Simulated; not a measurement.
# AlN2H (triplet): correlated methods under varied settings

Aim: run AlN2H (triplet) at one geometry under a spread of methods and options, and see what each costs and gives.

The runs use an electronic-structure code, Gaussian basis; the settings change from run to run.

26 further runs of the same task are left out: 6 for a known fault of the program, 12 that didn't finish, 8 set aside as unsound or not needed.

### Step 1. The geometry

The geometry is a PBE0/def2-TZVP stationary point (not a proven minimum).

4 atoms, charge 0, spin multiplicity 3.

Atoms are counted from 1 here; the program's logs count them from 0.

Bond lengths: Al1–N2 1.879 Å, N2–N3 1.296 Å, N2–H4 1.026 Å. Angles: Al1–N2–N3 128.0°, Al1–N2–H4 118.8°, N3–N2–H4 113.2°.

### Step 2. CCSD/cc-pVDZ

in.yaml

```yaml
crystal:
  periodic: [false, false, false]
  atoms:
    - {symbol: Al, position_ang: [0.000000, -0.079269, 1.203465]}
    - {symbol: N, position_ang: [0.000000, 0.413422, -0.609656]}
    - {symbol: N, position_ang: [0.000000, -0.362251, -1.647435]}
    - {symbol: H, position_ang: [0.000000, 1.410865, -0.850200]}
basis:
  gaussian: {orbitals: cc-pVDZ}
magnetization: {spin_polarized: false, initial_magnetization: 2}
hamiltonian: {xc: {name: B3LYP}}
correlation: {method: ccsd, electrons: outside_noble_gas}
```

Run with:

```
$ dft run in.yaml --threads 1 --pin off --events-out ev --progress --plain --max-ram 2393MiB
```

The log of the run:

```text
Functional definition: B3LYP
  name "B3LYP"
  cite "Stephens, Devlin, Chabalowski & Frisch, J. Phys. Chem. 98, 11623 (1994) doi:10.1021/j100096a001"
  cite "Becke, Phys. Rev. A 38, 3098 (1988) doi:10.1103/PhysRevA.38.3098"
  cite "Lee, Yang & Parr, Phys. Rev. B 37, 785 (1988) doi:10.1103/PhysRevB.37.785"
  cite "Vosko, Wilk & Nusair, Can. J. Phys. 58, 1200 (1980) doi:10.1139/p80-159"
  parameter a0 = 0.2
  parameter ax = 0.72
  parameter ac = 0.81
  exchange = (1 - a0 - ax)*slater_x + ax*b88_x + a0*exact_x
  correlation = (1 - ac)*vwn_rpa_c + ac*lyp_c
498 factors; integrals over basis functions are off by at most 1.4e-3 eV
mean field evaluation 1: about -9579.2382 eV, gradient 5.4e1 eV
mean field evaluation 2: about -9579.3332 eV, gradient 5.4e1 eV
mean field evaluation 4: about -9587.8441 eV, gradient 2.6e1 eV
mean field evaluation 8: about -9590.8571 eV, gradient 1.1e0 eV
mean field evaluation 16: about -9590.8684 eV, gradient 4.2e-3 eV
mean field evaluation 32: about -9548.6971 eV, gradient 6.5e1 eV
mean field -9590.86843192 eV, -352.4579139490 hartree, gradient 2.2e-6 eV, S^2 2.000000; 0 other end points of the search recorded, 0 dependent functions left out
mean field evaluation 64: about -9560.6801 eV, gradient 6.6e-1 eV
mean field evaluation 96: about -9560.6563 eV, gradient 4.3e-1 eV
7 core orbitals not correlated: weight in the atoms' cores, before any rotation towards them, 1.000 or more for the frozen orbitals, at most 0.000 for the correlated occupied ones
reference -9559.72341381 eV, -351.3133556444 hartree; 8, 6 occupied and 36, 38 virtual orbitals, 498 factors
second order -9.55702910 eV of doubles, -0.53584544 eV of singles
cycle   1  -9.91393560 eV  change    1.8e-1 eV  update   1.1e-1
cycle   2  -10.26610809 eV  change   -3.5e-1 eV  update   4.4e-2
cycle   3  -10.39319699 eV  change   -1.3e-1 eV  update   1.7e-2
cycle   4  -10.39417713 eV  change   -9.8e-4 eV  update   5.2e-3
cycle   5  -10.39449078 eV  change   -3.1e-4 eV  update   2.0e-3
cycle   6  -10.39493124 eV  change   -4.4e-4 eV  update   7.3e-4
cycle   7  -10.39498332 eV  change   -5.2e-5 eV  update   3.7e-4
cycle   8  -10.39508631 eV  change   -1.0e-4 eV  update   1.6e-4
cycle   9  -10.39515204 eV  change   -6.6e-5 eV  update   8.8e-5
cycle  10  -10.39512357 eV  change    2.8e-5 eV  update   4.5e-5
cycle  11  -10.39513706 eV  change   -1.3e-5 eV  update   2.5e-5
cycle  12  -10.39512625 eV  change    1.1e-5 eV  update   1.2e-5
Total energy: -9570.11854007 eV, -351.6953694882 hartree
```

It took 8.5 s on 1 thread of Intel Xeon at 2.50GHz, shared host.

From the report: correlation -10.3951 eV; T1 0.023; largest double amplitude 0.11. The orbitals are Kohn-Sham ones, so correlation energy and T1 don't compare with those on Hartree-Fock orbitals.

### Step 3. BCCD(T) on UHF/STO-3G

in.yaml

```yaml
crystal:
  periodic: [false, false, false]
  atoms:
    - {symbol: Al, position_ang: [0.000000, -0.079269, 1.203465]}
    - {symbol: N, position_ang: [0.000000, 0.413422, -0.609656]}
    - {symbol: N, position_ang: [0.000000, -0.362251, -1.647435]}
    - {symbol: H, position_ang: [0.000000, 1.410865, -0.850200]}
basis:
  gaussian: {orbitals: STO-3G, fitting: {mean_field: def2-universal-jkfit}}
magnetization: {spin_polarized: true, initial_magnetization: 2}
hamiltonian: {pseudopotentials: {relativity: none}}
correlation: {method: bccd_t, electrons: valence}
output: {forces: true}
```

The command is unchanged.

The log of the run:

```text
Functional definition: HF
  name "HF"
  cite "Fock, Z. Phys. 61, 126 (1930) doi:10.1007/BF01340294"
  parent pbe
  exchange = exact_x
  correlation = 0
300 factors; integrals over basis functions are off by at most 7.0e-3 eV
mean field evaluation 1: about -9438.3191 eV, gradient 1.9e1 eV
mean field evaluation 2: about -9442.2489 eV, gradient 8.5e0 eV
mean field evaluation 4: about -9442.9721 eV, gradient 1.4e0 eV
mean field evaluation 8: about -9443.0119 eV, gradient 2.8e-6 eV
mean field evaluation 16: about -9442.7140 eV, gradient 2.1e0 eV
mean field evaluation 32: about -9438.2263 eV, gradient 5.1e-2 eV
mean field evaluation 64: about -9438.0445 eV, gradient 3.9e-1 eV
mean field -9443.01191912 eV, -347.0242873245 hartree, gradient 2.8e-6 eV, S^2 2.008039; 2 other end points of the search recorded, 0 dependent functions left out
7 core orbitals not correlated: weight in the atoms' cores, before any rotation towards them, 1.000 or more for the frozen orbitals, at most 0.000 for the correlated occupied ones
reference -9443.01191912 eV, -347.0242873245 hartree; 8, 6 occupied and 5, 7 virtual orbitals, 300 factors
second order -2.25565175 eV of doubles, -0.00000000 eV of singles
cycle   1  -2.70946640 eV  change   -4.5e-1 eV  update   8.1e-2
cycle   2  -2.98558646 eV  change   -2.8e-1 eV  update   3.6e-2
cycle   3  -3.04767868 eV  change   -6.2e-2 eV  update   1.7e-2
cycle   4  -3.03853710 eV  change    9.1e-3 eV  update   7.4e-3
cycle   5  -3.03975647 eV  change   -1.2e-3 eV  update   3.0e-3
cycle   6  -3.03954859 eV  change    2.1e-4 eV  update   1.5e-3
cycle   7  -3.03899264 eV  change    5.6e-4 eV  update   8.0e-4
cycle   8  -3.03965303 eV  change   -6.6e-4 eV  update   3.5e-4
cycle   9  -3.03961691 eV  change    3.6e-5 eV  update   1.8e-4
cycle  10  -3.03957174 eV  change    4.5e-5 eV  update   9.1e-5
cycle  11  -3.03956471 eV  change    7.0e-6 eV  update   4.8e-5
cycle  12  -3.03957481 eV  change   -1.0e-5 eV  update   2.6e-5
cycle  13  -3.03959007 eV  change   -1.5e-5 eV  update   1.6e-5
cycle  14  -3.03958453 eV  change    5.5e-6 eV  update   9.5e-6
cycle  15  -3.03958208 eV  change    2.5e-6 eV  update   4.6e-6
cycle  16  -3.03958210 eV  change   -1.9e-8 eV  update   2.1e-6
cycle  17  -3.03958351 eV  change   -1.4e-6 eV  update   9.6e-7
cycle  18  -3.03958377 eV  change   -2.5e-7 eV  update   3.4e-7
perturbative correction -0.07766661 eV, -0.0028541951 hartree
the calculation of the forces begins
Total energy: -9446.12916950 eV, -347.1388441628 hartree
Atom 0 at     0.000000    -0.079269     1.203465 Å, force     0.000000     0.146301    -0.693589 eV/Å
Atom 1 at     0.000000     0.413422    -0.609656 Å, force     0.000000     2.412088     7.231159 eV/Å
Atom 2 at     0.000000    -0.362251    -1.647435 Å, force    -0.000000    -4.422460    -5.970018 eV/Å
Atom 3 at     0.000000     1.410865    -0.850200 Å, force    -0.000000     1.864071    -0.567551 eV/Å
Dipole moment:     0.000000     0.239212     0.734396 e Å
```

Wall time 2.4 s (1 thread of Intel Xeon at 2.50GHz, shared host).

From the report: ⟨S²⟩ of the determinant 2.008 (pure triplet: 2.00); correlation -3.1173 eV; largest double amplitude 0.11.

### Step 4. NEVPT4(SD)(2,6)/6-31G

in.yaml

```yaml
crystal:
  periodic: [false, false, false]
  atoms:
    - {symbol: Al, position_ang: [0.000000, -0.079269, 1.203465]}
    - {symbol: N, position_ang: [0.000000, 0.413422, -0.609656]}
    - {symbol: N, position_ang: [0.000000, -0.362251, -1.647435]}
    - {symbol: H, position_ang: [0.000000, 1.410865, -0.850200]}
basis:
  gaussian: {orbitals: 6-31G}
magnetization: {spin_polarized: false, initial_magnetization: 2}
correlation: {method: fic_nevpt4_sd, electrons: valence, active_space: {window: {electrons: 2, orbitals: 6}, states: [{multiplicity: 3, weights: [1, 1, 1, 1]}]}}
```

The command is unchanged.

The log of the run:

```text
Functional definition: HF
  name "HF"
  cite "Fock, Z. Phys. 61, 126 (1930) doi:10.1007/BF01340294"
  parent pbe
  exchange = exact_x
  correlation = 0
753 factors; integrals over basis functions are off by at most 1.6e-7 eV
mean field evaluation 1: about -9555.2902 eV, gradient 2.1e1 eV
mean field evaluation 2: about -9555.3861 eV, gradient 2.1e1 eV
mean field evaluation 4: about -9557.9770 eV, gradient 6.6e0 eV
mean field evaluation 8: about -9558.5155 eV, gradient 1.0e0 eV
mean field evaluation 16: about -9558.5287 eV, gradient 1.9e-5 eV
mean field evaluation 32: about -9555.6698 eV, gradient 1.4e0 eV
mean field -9558.52871353 eV, -351.2694512187 hartree, gradient 1.6e-6 eV, S^2 2.000000; 4 other end points of the search recorded, 0 dependent functions left out
reference -9558.52871353 eV, -351.2694512187 hartree; 15, 13 occupied and 18, 20 virtual orbitals, 753 factors
state -9557.43382347 eV, -351.2292147510 hartree
state -9555.43218699 eV, -351.1556559673 hartree
state -9554.64064274 eV, -351.1265672527 hartree
state -9553.46231637 eV, -351.0832645574 hartree
state -9557.43382347 eV, -351.2292147510 hartree; corrected -9564.74120026 eV, -351.4977558950 hartree
state -9555.43218699 eV, -351.1556559673 hartree; corrected -9562.56010471 eV, -351.4176021121 hartree
state -9554.64064274 eV, -351.1265672527 hartree; corrected -9561.86430855 eV, -351.3920320748 hartree
state -9553.46231637 eV, -351.0832645574 hartree; corrected -9561.52281986 eV, -351.3794825968 hartree
state -9557.58425534 eV, -351.2347430205 hartree
state -9555.43186118 eV, -351.1556439940 hartree
state -9554.63971729 eV, -351.1265332432 hartree
state -9553.07885223 eV, -351.0691725099 hartree
state -9557.58425534 eV, -351.2347430205 hartree; corrected -9564.77095937 eV, -351.4988495221 hartree
state -9555.43186118 eV, -351.1556439940 hartree; corrected -9562.54687083 eV, -351.4171157761 hartree
state -9554.63971729 eV, -351.1265332432 hartree; corrected -9561.84526736 eV, -351.3913323240 hartree
state -9553.07885223 eV, -351.0691725099 hartree; corrected -9560.42352562 eV, -351.3390842788 hartree
state -9557.58425534 eV, -351.2347430205 hartree; corrected -9564.77095937 eV, -351.4988495221 hartree
state -9555.43186118 eV, -351.1556439940 hartree; corrected -9562.54687083 eV, -351.4171157761 hartree
state -9554.63971729 eV, -351.1265332432 hartree; corrected -9561.84526736 eV, -351.3913323240 hartree
state -9553.07885223 eV, -351.0691725099 hartree; corrected -9560.42352562 eV, -351.3390842788 hartree
the orbitals are reached from a further start. From the first start the search ends at -9555.24224239 eV, -351.1486756321 hartree
WARN: the results are in doubt because another end's mean lies 0.059 eV lower
Total energy: -9562.39665580 eV, -351.4115954753 hartree
In doubt: another end's mean lies 0.059 eV lower
```

It took 12 s on 1 thread of Intel Xeon at 2.50GHz, shared host.

From the report: The program marks this result as in doubt; its last lines say why.

### Step 5. CCSD/cc-pVDZ

in.yaml

```yaml
crystal:
  periodic: [false, false, false]
  atoms:
    - {symbol: Al, position_ang: [0.000000, -0.079269, 1.203465]}
    - {symbol: N, position_ang: [0.000000, 0.413422, -0.609656]}
    - {symbol: N, position_ang: [0.000000, -0.362251, -1.647435]}
    - {symbol: H, position_ang: [0.000000, 1.410865, -0.850200]}
basis:
  gaussian: {orbitals: cc-pVDZ}
magnetization: {spin_polarized: false, initial_magnetization: 2}
hamiltonian: {xc: {name: PBE0}}
correlation: {method: ccsd, electrons: outside_noble_gas, diis_vectors: 2}
```

Launched as before.

The log of the run:

```text
Functional definition: PBE0
  name "PBE0"
  cite "Adamo & Barone, J. Chem. Phys. 110, 6158 (1999) doi:10.1063/1.478522"
  cite "Perdew, Burke & Ernzerhof, Phys. Rev. Lett. 77, 3865 (1996) doi:10.1103/PhysRevLett.77.3865"
  parent pbe
  parameter a = 0.25
  parameter kappa = 0.804
  parameter beta = 0.06672455060314922
  exchange = (1 - a)*pbe_x(kappa = kappa, mu = beta*pi^2/3) + a*exact_x
  correlation = pbe_c(beta = beta)
498 factors; integrals over basis functions are off by at most 1.4e-3 eV
mean field evaluation 1: about -9574.5002 eV, gradient 4.8e1 eV
mean field evaluation 2: about -9574.6118 eV, gradient 4.7e1 eV
mean field evaluation 4: about -9581.4537 eV, gradient 2.3e1 eV
mean field evaluation 8: about -9583.8090 eV, gradient 8.6e-1 eV
mean field evaluation 16: about -9583.8186 eV, gradient 8.8e-4 eV
mean field evaluation 32: about -9530.5503 eV, gradient 6.5e1 eV
mean field -9583.81859380 eV, -352.1988371765 hartree, gradient 3.1e-6 eV, S^2 2.000000; 0 other end points of the search recorded, 0 dependent functions left out
mean field evaluation 64: about -9560.4561 eV, gradient 3.3e0 eV
mean field evaluation 96: about -9560.4948 eV, gradient 1.3e0 eV
7 core orbitals not correlated: weight in the atoms' cores, before any rotation towards them, 1.000 or more for the frozen orbitals, at most 0.000 for the correlated occupied ones
reference -9559.87595319 eV, -351.3189613629 hartree; 8, 6 occupied and 36, 38 virtual orbitals, 498 factors
second order -9.45836948 eV of doubles, -0.44320628 eV of singles
cycle   1  -9.80293033 eV  change    1.0e-1 eV  update   1.0e-1
cycle   2  -10.14538976 eV  change   -3.4e-1 eV  update   4.1e-2
cycle   3  -10.26711079 eV  change   -1.2e-1 eV  update   1.7e-2
cycle   4  -10.26475576 eV  change    2.4e-3 eV  update   4.9e-3
cycle   5  -10.26924035 eV  change   -4.5e-3 eV  update   2.1e-3
cycle   6  -10.26685076 eV  change    2.4e-3 eV  update   1.1e-3
cycle   7  -10.26654997 eV  change    3.0e-4 eV  update   6.4e-4
cycle   8  -10.26600937 eV  change    5.4e-4 eV  update   4.1e-4
cycle   9  -10.26585565 eV  change    1.5e-4 eV  update   2.5e-4
cycle  10  -10.26572693 eV  change    1.3e-4 eV  update   1.4e-4
cycle  11  -10.26571631 eV  change    1.1e-5 eV  update   7.5e-5
cycle  12  -10.26570584 eV  change    1.0e-5 eV  update   4.5e-5
cycle  13  -10.26570432 eV  change    1.5e-6 eV  update   2.7e-5
cycle  14  -10.26570478 eV  change   -4.6e-7 eV  update   1.9e-5
cycle  15  -10.26570344 eV  change    1.3e-6 eV  update   1.3e-5
Total energy: -9570.14165663 eV, -351.6962190060 hartree
```

Run time: 11 s. Hardware: 1 thread of Intel Xeon at 2.50GHz, shared host.

From the report: correlation -10.2657 eV; T1 0.020; largest double amplitude 0.11. The orbitals are Kohn-Sham ones, so correlation energy and T1 don't compare with those on Hartree-Fock orbitals.

### Step 6. All runs side by side

Where basis and cores are those of an earlier UCCSDT(Q)/cc-pVDZ run (-9570.5996 eV), and the state is the same kind, the miss against it is given. † marks a result that the program doubts.

| level | correlated | functions | energy (eV) | from UCCSDT(Q) (meV) | time |
| --- | --- | --- | --- | --- | --- |
| CCSD/cc-pVDZ (on B3LYP orbitals) | outside noble gas | 51 | -9570.1185 | 481.1 | 8.5 s |
| BCCD(T) on UHF/STO-3G | valence | 20 | -9446.1292 |  | 2.4 s |
| NEVPT4(SD)(2,6)/6-31G (mean of several states) † | valence | 33 | -9562.3967 |  | 12 s |
| CCSD/cc-pVDZ (on PBE0 orbitals) | outside noble gas | 51 | -9570.1417 | 458.0 | 11 s |

### Step 7. Results

| quantity | value |
| --- | --- |
| runs | 4 |
| quickest | BCCD(T) on UHF/STO-3G, 2.4 s |
| slowest | NEVPT4(SD)(2,6)/6-31G (mean of several states) †, 12 s |

Total energies in different bases, with other cores or another treatment of relativity can't be set against each other. NEVPT4(SD)(2,6)/6-31G (mean of several states) † took 5 times as long as BCCD(T) on UHF/STO-3G; the jobs differ in more than the method. Among the correlated runs with a miss given, it spans +458 to +481 meV. Cores frozen from Kohn-Sham orbitals shift the total energy.
